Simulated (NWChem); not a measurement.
# NO2 (nitrogen dioxide): UB3LYP/6-31G(d) (spherical functions)

What is the energy change on altering one bond length of NO2 (nitrogen dioxide) at UB3LYP/6-31G* (spherical functions)? 

The calculation is run with NWChem 7.3.0.

2 further runs of the same task are left out: 2 set aside as unsound or not needed. Runs told in other sessions of the task aren't counted.

**The experiment to reproduce.**

From NIST CCCBDB, for the gas: dipole moment 0.32 D.

How close the calculation comes is told below.

**1. The molecule**

The species is NO2 (3 atoms), meant as a doublet with charge 0. As SMILES, `[O]N=O`. Geometry: relaxed at PBE0-D4/def2-TZVP.

Bond lengths: O1–N2 1.183 Å, N2–O3 1.183 Å. Angles: O1–N2–O3 134.8°.

**2. Energy and forces at UB3LYP/6-31G(d) (spherical functions)**

The input, run.py:

```python
from ase import Atoms
from ase.calculators.nwchem import NWChem

atoms = Atoms(['O', 'N', 'O'], positions=[
    [0.209760, -1.082190, 0.000620],
    [-0.265470, -0.009110, -0.145890],
    [0.055690, 1.091300, 0.145270],
])

calc = NWChem(
    label='run',
    theory='dft',
    memory='2200 mb',
    basis='6-31G*',
    basispar='spherical bse',
    dft={'xc': 'b3lyp', 'mult': '2', 'grid': 'xfine', 'convergence': 'energy 1e-08', 'iterations': '100', 'mulliken': None},
)
atoms.calc = calc

forces = atoms.get_forces()
print("Total energy (eV):", round(atoms.get_potential_energy(), 6))
print("forces (eV/A):")
for s, f in zip(atoms.symbols, forces):
    print(f"{s:2s} {f[0]:10.5f} {f[1]:10.5f} {f[2]:10.5f}")
```

Started as:

```
$ export ASE_NWCHEM_COMMAND="nwchem PREFIX.nwi > PREFIX.nwo"
$ python run.py
```

Standard output:

```text
Total energy (eV): -5580.155803
forces (eV/A):
O     0.75102   -1.64340    0.23706
N    -1.26591   -0.04314   -0.69569
O     0.51489    1.68654    0.45863
```

The calculator wrote run.nwi:

```
title "run"

permanent_dir run

scratch_dir run

start run

geometry units angstrom nocenter noautosym noautoz
  O  2.0976000000000000e-01 -1.0821900000000000e+00 6.2000000000000000e-04
  N  -2.6546999999999998e-01 -9.1100000000000000e-03 -1.4588999999999999e-01
  O  5.5690000000000003e-02 1.0912999999999999e+00 1.4527000000000001e-01
end

memory 2200 mb

basis spherical bse noprint
   * library 6-31G*
end

dft
  xc b3lyp
  mult 2
  grid xfine
  convergence energy 1e-08
  iterations 100
  mulliken
end

task dft gradient
```

run.nwo, cut to the lines that bear on the results:

```text
[...]
         Total DFT energy =     -205.066945071956
[...]
  wavefunction    = open shell
                         DFT ENERGY GRADIENTS
    atom               coordinates                        gradient
                 x          y          z           x          y          z
   1 O       0.396389  -2.045043   0.001172   -0.014605   0.031959  -0.004610
   2 N      -0.501666  -0.017215  -0.275692    0.024618   0.000839   0.013529
   3 O       0.105239   2.062258   0.274520   -0.010013  -0.032798  -0.008919
[...]
```

It took 7.8 s on 1 thread of Intel Xeon 6975P-C (Granite Rapids), shared host; peak memory 0.12 GiB.

**3. The distorted shape: the energy at UB3LYP/6-31G(d) (spherical functions)**

The input, a.nw:

```
start a
title "NO2 energy"
memory 2200 mb

geometry noautosym nocenter noautoz
   O        0.113421      -1.412283      -0.086720
   N       -0.361809      -0.339203      -0.233230
   O        0.055690       1.091300       0.145270
end

basis spherical bse
   * library 6-31G*
end

dft
   xc b3lyp
   mult 2
   grid xfine
   convergence energy 1e-08
   maxiter 100
   mulliken
   print low
end

task dft energy
```

Started as:

```
$ nwchem a.nw > a.out
```

Standard output:

```text
[...]
 d= 0,ls=0.0,diis     1   -204.7443752710 -2.63D+02  3.83D-02  5.01D-01     0.6
[...]
 d= 0,ls=0.0,diis    17   -205.0093190894 -3.96D-09  1.49D-06  1.76D-10     9.2
[...]
         Total DFT energy =     -205.009319089385
      One electron energy =     -394.735365297695
           Coulomb energy =      155.688986869460
    Exchange-Corr. energy =      -23.759227649255
 Nuclear repulsion energy =       57.796286988106
[...]
      Total Density - Mulliken Population Analysis
     ---------------------------------------------
    Atom       Charge   Shell Charges
 -----------   ------   -------------------------------------------------------
    1 O    8     8.14   2.00  0.97  2.79  0.94  1.40  0.04
    2 N    7     6.62   2.00  0.92  2.12  0.72  0.78  0.09
    3 O    8     8.24   2.00  0.99  2.63  0.99  1.61  0.02
[...]
      <S2> =      0.7661 (Exact =     0.7500)
[...]
```

Wall time 9.9 s (1 thread of Intel Xeon 6975P-C (Granite Rapids), shared host); peak memory 0.12 GiB.

**4. Results**

Level: UB3LYP/6-31G* (spherical functions).

```
                                                         quantity          value
                                        first shape: total energy  -205.06695 Eh
                                       first shape: dipole moment         0.32 D
                  first shape: HOMO energy (highest over α and β)       -7.55 eV
                   first shape: LUMO energy (lowest over α and β)       -3.58 eV
                                                first shape: ⟨S²⟩          0.753
                            first shape: largest force on an atom     1.822 eV/Å
                                    distorted shape: total energy  -205.00932 Eh
                                            distorted shape: ⟨S²⟩          0.766
energy change with the N2–O3 bond stretched from 1.183 to 1.538 Å       1.568 eV
```

What this shows: With the N2–O3 bond stretched from 1.183 to 1.538 Å the energy rises by 1.57 eV (151 kJ/mol). The first shape isn't relaxed at this level, so the change isn't measured from a minimum. The largest force (first shape) is 1.82 eV/Å: the shape isn't a stationary point for this species at this level. Experiment gives 0.32 D for the dipole moment (NIST CCCBDB), so the computed value is within 0.01 D. Mulliken charges (distorted shape) run from -0.24 on O3 to +0.38 on N2; they depend strongly on the basis.
